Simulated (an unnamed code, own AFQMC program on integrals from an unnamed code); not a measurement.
# B₂H (doublet): AFQMC on the coupled-cluster ladder, cc-pVDZ

Aim: compute B₂H (doublet) with auxiliary-field quantum Monte Carlo on the same integrals as coupled cluster, and set the energies side by side.

The runs use the unnamed code, Gaussian basis, and an in-house AFQMC program on its integrals; all values are calculated; cc-pVDZ, frozen cores.

The runs, in order: Full CI; PBE (unrestricted); r2SCAN (unrestricted); CCSD(T) on UHF; PBE0 (unrestricted); B3LYP (unrestricted); wB97M-V (unrestricted); Full CI; B2PLYP (unrestricted); Full CI (quartet); CCSDT(Q) on UHF; CCSDTQ on UHF; CCSD(T) on UHF; CCSD(T) on UHF; PBE (unrestricted); r2SCAN (unrestricted); PBE0 (unrestricted); B3LYP (unrestricted); wB97M-V (unrestricted); B2PLYP (unrestricted); Phaseless AFQMC, CISD trial on UHF; Phaseless AFQMC, single-determinant trial on UHF; CCSD(T) on ROHF; Full CI in the symmetry of the determinant; Full CI; CCSDT(Q) on ROHF; CCSDTQ on ROHF; Phaseless AFQMC, CISD trial on ROHF; Phaseless AFQMC, single-determinant trial on ROHF; Free-projection AFQMC, CISD trial on ROHF; Phaseless AFQMC, first-order trial on ROHF.

4 further runs of the same task are left out: 4 that didn't finish.

## 1. What is computed

The geometry is a PBE0/def2-TZVP stationary point (not a proven minimum).

3 atoms, charge 0, spin multiplicity 2.

Atoms are counted from 1 here; the program's logs count them from 0.

Bond lengths: B1–B2 1.523 Å, B1–H3 1.177 Å. Angles: B2–B1–H3 180.0°.

## 2. Full CI

in.yaml reads:

```yaml
crystal:
  periodic: [false, false, false]
  atoms:
    - {symbol: B, position_ang: [0.000000, 0.000000, 0.115089]}
    - {symbol: B, position_ang: [0.000000, 0.000000, -1.407623]}
    - {symbol: H, position_ang: [0.000000, 0.000000, 1.292533]}
basis:
  gaussian: {orbitals: cc-pVDZ}
magnetization: {spin_polarized: false, initial_magnetization: 1}
correlation: {method: fci, electrons: outside_noble_gas}
```

Started as:

```sh
$ dft run in.yaml --threads 1 --pin off --events-out ev --progress --plain --max-ram 16896MiB --backend cuda --devices 0, --max-vram 18GiB
```

The program printed (excerpt; [...] marks lines left out):

```text
Functional definition: HF
  name "HF"
  cite "Fock, Z. Phys. 61, 126 (1930) doi:10.1007/BF01340294"
  parent pbe
[...]
564 factors; integrals over basis functions are off by at most 2.1e-7 eV
[...]
mean field -1353.17272832 eV, -49.7281805523 hartree, gradient 1.8e-6 eV, S^2 0.750000; 8 other end points of the search recorded, 0 dependent functions left out
[...]
determinant -1353.17272832 eV, -49.7281805523 hartree, with singles and doubles -1357.20789187 eV, -49.8764700778 hartree
determinant -1352.85417415 eV, -49.7164739027 hartree, with singles and doubles -1356.88076426 eV, -49.8644483599 hartree
determinant -1351.18590595 eV, -49.6551661771 hartree, with singles and doubles -1355.88726582 eV, -49.8279379653 hartree
determinant -1353.17272832 eV, -49.7281805523 hartree, with singles and doubles -1357.21563437 eV, -49.8767546091 hartree
determinant -1352.85417415 eV, -49.7164739027 hartree, with singles and doubles -1356.88616512 eV, -49.8646468378 hartree
unrestricted determinant -1354.27276207 eV, -49.7686060470 hartree, S^2 1.7605
2 core orbitals not correlated: weight in the atoms' cores, before any rotation towards them, 1.000 or more for the frozen orbitals, at most 0.000 for the correlated occupied ones
reference -1353.17272832 eV, -49.7281805523 hartree; 4, 3 occupied and 27, 28 virtual orbitals, 564 factors
state -1357.57646260 eV, -49.8900148020 hartree
Total energy: -1357.57646260 eV, -49.8900148020 hartree
```

Run time: 35 s. Hardware: 1 × NVIDIA H100 80GB HBM3 with 1 thread of AMD EPYC 7R13 (Zen 3), shared host; peak host memory 0.87 GiB.

From the report: 35,354,151 determinants, symmetry A2.

## 3. PBE (unrestricted)

in.yaml: that of step 2 with these lines changed.

```diff
@@ -8,3 +8,4 @@
   gaussian: {orbitals: cc-pVDZ}
-magnetization: {spin_polarized: false, initial_magnetization: 1}
-correlation: {method: fci, electrons: outside_noble_gas}
+magnetization: {spin_polarized: true, initial_magnetization: 1}
+hamiltonian: {xc: {name: PBE}}
+output: {orbitals: {seedname: orbitals}}
```

Started as:

```sh
$ dft run in.yaml --threads 1 --pin off --events-out ev --progress --plain --max-ram 5632MiB --backend cpu
```

The program printed (excerpt; [...] marks lines left out):

```text
Functional definition: PBE
  name "PBE"
  cite "Perdew, Burke & Ernzerhof, Phys. Rev. Lett. 77, 3865 (1996) doi:10.1103/PhysRevLett.77.3865"
  parent pbe
[...]
366 factors; their error is unknown
[...]
mean field -1360.17702377 eV, -49.9855836624 hartree, gradient 5.5e-6 eV, S^2 1.754320; 12 other end points of the search recorded, 0 dependent functions left out
reference -1360.17704922 eV, -49.9855845975 hartree; 6, 5 occupied and 27, 28 virtual orbitals, 366 factors
Total energy: -1360.17704922 eV, -49.9855845975 hartree
```

Wall time 2.5 s (1 thread of AMD EPYC 7R13 (Zen 3), shared host); peak memory 0.69 GiB.

From the report: ⟨S²⟩ of the determinant 1.754 (pure doublet: 0.75). The determinant is far from a pure spin state, so its energy mixes those of several spin states (harmless only where they are near-degenerate, as at dissociation).

## 4. r2SCAN (unrestricted)

in.yaml: that of step 3 with these lines changed.

```diff
@@ -9,3 +9,2 @@
 magnetization: {spin_polarized: true, initial_magnetization: 1}
-hamiltonian: {xc: {name: PBE}}
-output: {orbitals: {seedname: orbitals}}
+hamiltonian: {xc: {name: r2SCAN}}
```

Same command.

The program printed (excerpt; [...] marks lines left out):

```text
Functional definition: r2SCAN
  name "r2SCAN"
  cite "Furness, Kaplan, Ning, Perdew & Sun, J. Phys. Chem. Lett. 11, 8208 (2020) doi:10.1021/acs.jpclett.0c02405"
  cite "Furness, Kaplan, Ning, Perdew & Sun, J. Phys. Chem. Lett. 11, 9248 (2020) doi:10.1021/acs.jpclett.0c03077"
  parent r2scan
[...]
366 factors; their error is unknown
[...]
mean field -1361.87161053 eV, -50.0478585773 hartree, gradient 2.0e-5 eV, S^2 1.758786; 8 other end points of the search recorded, 0 dependent functions left out
reference -1361.87161952 eV, -50.0478589074 hartree; 6, 5 occupied and 27, 28 virtual orbitals, 366 factors
Total energy: -1361.87161952 eV, -50.0478589074 hartree
```

Run time: 3 s. Hardware: 1 thread of AMD EPYC 7R13 (Zen 3), shared host; peak memory 0.69 GiB.

From the report: ⟨S²⟩ of the determinant 1.759 (pure doublet: 0.75). The determinant is far from a pure spin state, so its energy mixes those of several spin states (harmless only where they are near-degenerate, as at dissociation).

## 5. CCSD(T) on UHF

in.yaml: that of step 4 with these lines changed.

```diff
@@ -9,2 +9,2 @@
 magnetization: {spin_polarized: true, initial_magnetization: 1}
-hamiltonian: {xc: {name: r2SCAN}}
+correlation: {method: ccsd_t, electrons: outside_noble_gas, hamiltonian_folder: ham}
```

Started as:

```sh
$ dft run in.yaml --threads 1 --pin off --events-out ev --progress --plain --max-ram 16896MiB --backend cuda --devices 0, --max-vram 18GiB
```

The program printed (excerpt; [...] marks lines left out):

```text
Functional definition: HF
  name "HF"
  cite "Fock, Z. Phys. 61, 126 (1930) doi:10.1007/BF01340294"
  parent pbe
[...]
308 factors; integrals over basis functions are off by at most 1.3e-3 eV
[...]
mean field -1354.27275574 eV, -49.7686058142 hartree, gradient 1.1e-6 eV, S^2 1.760549; 18 other end points of the search recorded, 0 dependent functions left out
determinant -1354.27275574 eV, -49.7686058142 hartree, with singles and doubles -1357.85066624 eV, -49.9000915999 hartree
[...]
second order -2.73213140 eV of doubles, -0.00000000 eV of singles
cycle   1  -3.75548603 eV  change    7.1e-7 eV  update   1.1e-6
perturbative correction -0.30094415 eV, -0.0110594933 hartree
WARN: in the space of 8 natural orbitals, full CI finds another state of this spin 0.185 eV below this run's state, or below the method's energy where it doesn't find this run's state
WARN: the results are in doubt because among natural orbitals full CI differs from the method by +1.317 eV
Total energy: -1358.19448684 eV, -49.9127267739 hartree
In doubt: among natural orbitals full CI differs from the method by +1.317 eV
```

Wall time 6 s (1 × NVIDIA H100 80GB HBM3 with 1 thread of AMD EPYC 7R13 (Zen 3), shared host); peak host memory 0.83 GiB.

From the report: ⟨S²⟩ of the determinant 1.766 (pure doublet: 0.75); correlation -4.0564 eV; T1 0.022; largest double amplitude 0.29. The determinant is far from a pure spin state, so its energy mixes those of several spin states (harmless only where they are near-degenerate, as at dissociation). The program marks this result as in doubt; its last lines say why.

This run also writes the integrals to the folder ham.

## 6. PBE0 (unrestricted)

in.yaml: that of step 5 with these lines changed.

```diff
@@ -9,2 +9,3 @@
 magnetization: {spin_polarized: true, initial_magnetization: 1}
-correlation: {method: ccsd_t, electrons: outside_noble_gas, hamiltonian_folder: ham}
+hamiltonian: {xc: {name: PBE0}}
+output: {orbitals: {seedname: orbitals}}
```

Started as:

```sh
$ dft run in.yaml --threads 1 --pin off --events-out ev --progress --plain --max-ram 5632MiB --backend cpu
```

The program printed (excerpt; [...] marks lines left out):

```text
Functional definition: PBE0
  name "PBE0"
  cite "Adamo & Barone, J. Chem. Phys. 110, 6158 (1999) doi:10.1063/1.478522"
  cite "Perdew, Burke & Ernzerhof, Phys. Rev. Lett. 77, 3865 (1996) doi:10.1103/PhysRevLett.77.3865"
  parent pbe
[...]
308 factors; integrals over basis functions are off by at most 1.3e-3 eV
[...]
mean field -1360.58404133 eV, -50.0005412818 hartree, gradient 2.2e-6 eV, S^2 1.755354; 8 other end points of the search recorded, 0 dependent functions left out
reference -1360.58406034 eV, -50.0005419806 hartree; 6, 5 occupied and 27, 28 virtual orbitals, 308 factors
Total energy: -1360.58406034 eV, -50.0005419806 hartree
```

Wall time 1.7 s (1 thread of AMD EPYC 7R13 (Zen 3), shared host); peak memory 0.69 GiB.

From the report: ⟨S²⟩ of the determinant 1.755 (pure doublet: 0.75). The determinant is far from a pure spin state, so its energy mixes those of several spin states (harmless only where they are near-degenerate, as at dissociation).

## 7. B3LYP (unrestricted)

in.yaml: that of step 6 with these lines changed.

```diff
@@ -9,3 +9,2 @@
 magnetization: {spin_polarized: true, initial_magnetization: 1}
-hamiltonian: {xc: {name: PBE0}}
-output: {orbitals: {seedname: orbitals}}
+hamiltonian: {xc: {name: B3LYP}}
```

Launched as before.

The program printed (excerpt; [...] marks lines left out):

```text
Functional definition: B3LYP
  name "B3LYP"
  cite "Stephens, Devlin, Chabalowski & Frisch, J. Phys. Chem. 98, 11623 (1994) doi:10.1021/j100096a001"
  cite "Becke, Phys. Rev. A 38, 3098 (1988) doi:10.1103/PhysRevA.38.3098"
  cite "Lee, Yang & Parr, Phys. Rev. B 37, 785 (1988) doi:10.1103/PhysRevB.37.785"
  cite "Vosko, Wilk & Nusair, Can. J. Phys. 58, 1200 (1980) doi:10.1139/p80-159"
[...]
308 factors; integrals over basis functions are off by at most 1.3e-3 eV
[...]
mean field -1362.80025263 eV, -50.0819855451 hartree, gradient 1.1e-5 eV, S^2 1.754012; 9 other end points of the search recorded, 0 dependent functions left out
reference -1362.80041735 eV, -50.0819915984 hartree; 6, 5 occupied and 27, 28 virtual orbitals, 308 factors
Total energy: -1362.80041735 eV, -50.0819915984 hartree
```

It took 2 s on 1 thread of AMD EPYC 7R13 (Zen 3), shared host; peak memory 0.69 GiB.

From the report: ⟨S²⟩ of the determinant 1.754 (pure doublet: 0.75). The determinant is far from a pure spin state, so its energy mixes those of several spin states (harmless only where they are near-degenerate, as at dissociation).

## 8. wB97M-V (unrestricted)

in.yaml: that of step 7 with these lines changed.

```diff
@@ -9,2 +9,3 @@
 magnetization: {spin_polarized: true, initial_magnetization: 1}
-hamiltonian: {xc: {name: B3LYP}}
+hamiltonian: {xc: {name: wB97M-V}}
+output: {orbitals: {seedname: orbitals}}
```

Launched as before.

The program printed (excerpt; [...] marks lines left out):

```text
Functional definition: wB97M-V
  name "wB97M-V"
  cite "Mardirossian & Head-Gordon, J. Chem. Phys. 144, 214110 (2016) doi:10.1063/1.4952647"
  cite "Becke, J. Chem. Phys. 107, 8554 (1997) doi:10.1063/1.475007"
  cite "Vydrov & Van Voorhis, J. Chem. Phys. 133, 244103 (2010) doi:10.1063/1.3521275"
  # Of w^i u^j: cxij and so on, Table III.
[...]
  gx(w, u) = 1 - cx + cx01*u + cx10*w
[...]
308 factors; integrals over basis functions are off by at most 1.3e-3 eV
112 factors; integrals over basis functions are off by at most 5.3e-6 eV
[...]
mean field -1361.52119128 eV, -50.0349809075 hartree, gradient 1.2e-5 eV, S^2 1.752233; 9 other end points of the search recorded, 0 dependent functions left out
reference -1361.52122049 eV, -50.0349819809 hartree; 6, 5 occupied and 27, 28 virtual orbitals, 308 factors
Total energy: -1361.52122049 eV, -50.0349819809 hartree
```

Run time: 6.5 s. Hardware: 1 thread of AMD EPYC 7R13 (Zen 3), shared host; peak memory 0.69 GiB.

From the report: ⟨S²⟩ of the determinant 1.752 (pure doublet: 0.75). The determinant is far from a pure spin state, so its energy mixes those of several spin states (harmless only where they are near-degenerate, as at dissociation).

## 9. Full CI

in.yaml reads:

```yaml
hamiltonian:
  integrals:
    folder: ../ham
correlation: {method: fci}
```

Started as:

```sh
$ dft run in.yaml --threads 1 --pin off --events-out ev --progress --plain --max-ram 16896MiB --backend cuda --devices 0, --max-vram 18GiB
```

The program printed:

```text
Functional definition: HF
  name "HF"
  cite "Fock, Z. Phys. 61, 126 (1930) doi:10.1007/BF01340294"
  parent pbe
  exchange = exact_x
  correlation = 0
reference -1354.13805666 eV, -49.7636557146 hartree; 4, 3 occupied and 27, 28 virtual orbitals, 308 factors
state -1358.63875326 eV, -49.9290532640 hartree
Total energy: -1358.63875326 eV, -49.9290532640 hartree
```

Wall time 11 s (1 × NVIDIA H100 80GB HBM3 with 1 thread of AMD EPYC 7R13 (Zen 3), shared host); peak host memory 0.8 GiB.

From the report: 35,354,151 determinants.

## 10. B2PLYP (unrestricted)

in.yaml reads:

```yaml
crystal:
  periodic: [false, false, false]
  atoms:
    - {symbol: B, position_ang: [0.000000, 0.000000, 0.115089]}
    - {symbol: B, position_ang: [0.000000, 0.000000, -1.407623]}
    - {symbol: H, position_ang: [0.000000, 0.000000, 1.292533]}
basis:
  gaussian: {orbitals: cc-pVDZ}
magnetization: {spin_polarized: true, initial_magnetization: 1}
hamiltonian: {xc: {name: B2PLYP}}
correlation: {electrons: outside_noble_gas}
```

Started as:

```sh
$ dft run in.yaml --threads 1 --pin off --events-out ev --progress --plain --max-ram 5632MiB --backend cpu
```

The program printed (excerpt; [...] marks lines left out):

```text
Functional definition: B2PLYP
  name "B2PLYP"
  cite "Grimme, J. Chem. Phys. 124, 034108 (2006) doi:10.1063/1.2148954"
  cite "Becke, Phys. Rev. A 38, 3098 (1988) doi:10.1103/PhysRevA.38.3098"
  cite "Lee, Yang & Parr, Phys. Rev. B 37, 785 (1988) doi:10.1103/PhysRevB.37.785"
[...]
308 factors; integrals over basis functions are off by at most 1.3e-3 eV
[...]
mean field -1359.86079532 eV, -49.9739624813 hartree, gradient 5.9e-6 eV, S^2 1.756191; 13 other end points of the search recorded, 0 dependent functions left out
2 core orbitals not correlated: weight in the atoms' cores, before any rotation towards them, 1.000 or more for the frozen orbitals, at most 0.000 for the correlated occupied ones
reference -1359.86089946 eV, -49.9739663085 hartree; 4, 3 occupied and 27, 28 virtual orbitals, 308 factors
second order -3.54374519 eV of doubles, -0.00000000 eV of singles
Total energy: -1360.81771067 eV, -50.0091284716 hartree
```

Run time: 2.2 s. Hardware: 1 thread of AMD EPYC 7R13 (Zen 3), shared host; peak memory 0.69 GiB.

From the report: ⟨S²⟩ of the determinant 1.756 (pure doublet: 0.75). The determinant is far from a pure spin state, so its energy mixes those of several spin states (harmless only where they are near-degenerate, as at dissociation).

## 11. Full CI (quartet)

in.yaml: that of step 10 with these lines changed.

```diff
@@ -8,4 +8,3 @@
   gaussian: {orbitals: cc-pVDZ}
-magnetization: {spin_polarized: true, initial_magnetization: 1}
-hamiltonian: {xc: {name: B2PLYP}}
-correlation: {electrons: outside_noble_gas}
+magnetization: {spin_polarized: false, initial_magnetization: 3}
+correlation: {method: fci, electrons: outside_noble_gas}
```

Started as:

```sh
$ dft run in.yaml --threads 1 --pin off --events-out ev --progress --plain --max-ram 16896MiB --backend cuda --devices 0, --max-vram 18GiB
```

The program printed (excerpt; [...] marks lines left out):

```text
Functional definition: HF
  name "HF"
  cite "Fock, Z. Phys. 61, 126 (1930) doi:10.1007/BF01340294"
  parent pbe
[...]
564 factors; integrals over basis functions are off by at most 2.1e-7 eV
[...]
mean field -1355.02722740 eV, -49.7963321365 hartree, gradient 1.6e-6 eV, S^2 3.750000; 0 other end points of the search recorded, 0 dependent functions left out
[...]
2 core orbitals not correlated: weight in the atoms' cores, before any rotation towards them, 1.000 or more for the frozen orbitals, at most 0.000 for the correlated occupied ones
reference -1355.02722740 eV, -49.7963321365 hartree; 5, 2 occupied and 26, 29 virtual orbitals, 564 factors
state -1358.63962035 eV, -49.9290851289 hartree
Total energy: -1358.63962035 eV, -49.9290851289 hartree
```

It took 20 s on 1 × NVIDIA H100 80GB HBM3 with 1 thread of AMD EPYC 7R13 (Zen 3), shared host; peak host memory 1.4 GiB.

From the report: 19,779,697 determinants, symmetry A2.

## 12. CCSDT(Q) on UHF

in.yaml: that of step 11 with these lines changed.

```diff
@@ -8,3 +8,3 @@
   gaussian: {orbitals: cc-pVDZ}
-magnetization: {spin_polarized: false, initial_magnetization: 3}
-correlation: {method: fci, electrons: outside_noble_gas}
+magnetization: {spin_polarized: true, initial_magnetization: 1}
+correlation: {method: ccsdt_q, electrons: outside_noble_gas}
```

The command is unchanged.

The program printed (excerpt; [...] marks lines left out):

```text
Functional definition: HF
  name "HF"
  cite "Fock, Z. Phys. 61, 126 (1930) doi:10.1007/BF01340294"
  parent pbe
[...]
564 factors; integrals over basis functions are off by at most 2.1e-7 eV
[...]
mean field -1354.27276209 eV, -49.7686060477 hartree, gradient 2.1e-6 eV, S^2 1.760549; 18 other end points of the search recorded, 0 dependent functions left out
determinant -1354.27276209 eV, -49.7686060477 hartree, with singles and doubles -1357.85066998 eV, -49.9000917375 hartree
[...]
second order -2.73213592 eV of doubles, -0.00000000 eV of singles
cycle   1  -3.27499445 eV  change   -5.4e-1 eV  update   7.0e-2
[...]
cycle  27  -4.41364694 eV  change   -1.1e-7 eV  update   2.4e-7
perturbative correction -0.13908124 eV, -0.0051111415 hartree
WARN: in the space of 8 natural orbitals, full CI finds another state of this spin 0.247 eV below this run's state, or below the method's energy where it doesn't find this run's state
WARN: the results are in doubt because among natural orbitals full CI differs from the method by +1.509 eV
Total energy: -1358.69079159 eV, -49.9309656371 hartree
In doubt: among natural orbitals full CI differs from the method by +1.509 eV
```

Wall time 7 s (1 × NVIDIA H100 80GB HBM3 with 1 thread of AMD EPYC 7R13 (Zen 3), shared host); peak host memory 0.84 GiB.

From the report: ⟨S²⟩ of the determinant 1.766 (pure doublet: 0.75); correlation -4.5527 eV; T1 0.036; largest double amplitude 0.84. The determinant is far from a pure spin state, so its energy mixes those of several spin states (harmless only where they are near-degenerate, as at dissociation). Mind the lines of doubt at the end of the log.

## 13. CCSDTQ on UHF

in.yaml: that of step 12 with these lines changed.

```diff
@@ -9,2 +9,2 @@
 magnetization: {spin_polarized: true, initial_magnetization: 1}
-correlation: {method: ccsdt_q, electrons: outside_noble_gas}
+correlation: {method: ccsdtq, electrons: outside_noble_gas}
```

Same command.

The program printed (excerpt; [...] marks lines left out):

```text
Functional definition: HF
  name "HF"
  cite "Fock, Z. Phys. 61, 126 (1930) doi:10.1007/BF01340294"
  parent pbe
[...]
564 factors; integrals over basis functions are off by at most 2.1e-7 eV
[...]
mean field -1354.27276209 eV, -49.7686060477 hartree, gradient 2.1e-6 eV, S^2 1.760549; 18 other end points of the search recorded, 0 dependent functions left out
determinant -1354.27276209 eV, -49.7686060477 hartree, with singles and doubles -1357.85066998 eV, -49.9000917375 hartree
[...]
second order -2.73213592 eV of doubles, -0.00000000 eV of singles
cycle   1  -3.27499445 eV  change   -5.4e-1 eV  update   7.0e-2
[...]
cycle  34  -4.49675371 eV  change   -7.3e-9 eV  update   1.6e-7
WARN: in the space of 8 natural orbitals, full CI finds another state of this spin 0.251 eV below this run's state, or below the method's energy where it doesn't find this run's state
WARN: the results are in doubt because among natural orbitals full CI differs from the method by +1.512 eV
Total energy: -1358.63481712 eV, -49.9289086133 hartree
In doubt: among natural orbitals full CI differs from the method by +1.512 eV
```

Wall time 20 s (1 × NVIDIA H100 80GB HBM3 with 1 thread of AMD EPYC 7R13 (Zen 3), shared host); peak host memory 0.86 GiB.

From the report: ⟨S²⟩ of the determinant 1.766 (pure doublet: 0.75); correlation -4.4968 eV; T1 0.038; largest double amplitude 0.92. The determinant is far from a pure spin state, so its energy mixes those of several spin states (harmless only where they are near-degenerate, as at dissociation). The program marks this result as in doubt; its last lines say why.

(Continued in part 2 of 3.)
